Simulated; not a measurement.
System: hcp Hf. Method: r²SCAN+SOC (PAW).

Settings: plane-wave cutoff 560 eV, 18×18×12 k mesh (along the axes of the cell as run), Fermi–Dirac smearing 0.05 eV, PAW data made under PBE.

Shape and atoms are relaxed at each volume.

Pressure at four volumes; x = ln(V/22.298 Å³). One pressure is withheld.

```tsv
V (Å³/atom)	x	P (GPa)
21.406	-0.0408	?
21.852	-0.0202	2.30
22.298	0.0000	-0.01
23.190	0.0392	-4.07
```

Problem. Pass a parabola P(x) through the three rows shown, estimate the bulk modulus and its pressure derivative near zero pressure, and predict the withheld pressure.

Solution. Slopes between the rows: (-0.01 − (2.30))/(0.0000 − (-0.0202)) = -114.36 and (-4.07 − (-0.01))/(0.0392 − (0.0000)) = -103.57 GPa. Their difference over the span 0.0594 is c = 10.79/0.0594 = 181.6 GPa, so P(x) = 2.30 + (-114.36)(x − (-0.0202)) + 181.6 (x − (-0.0202))(x − (0.0000)). At the middle row B = −dP/dx = −[-114.36 + 181.6 × 0.0202] = 110.7 GPa, and B′ = dB/dP = 2c/B = 3.3. At x = -0.0408 the parabola gives 4.81 GPa; the run gives 4.81 GPa. The Birch–Murnaghan fit to the energies at all volumes has B0 = 110 GPa and B′ = 3.2.

Measured, for comparison: bulk modulus 110 GPa (zero-point energy and finite temperature contributions removed; as tabulated in doi:10.1021/acs.jctc.3c00612). Computed (rounded) less measured: bulk modulus 0.0 %.

Note: the bulk modulus comes from volumes at which shape and atoms were relaxed.
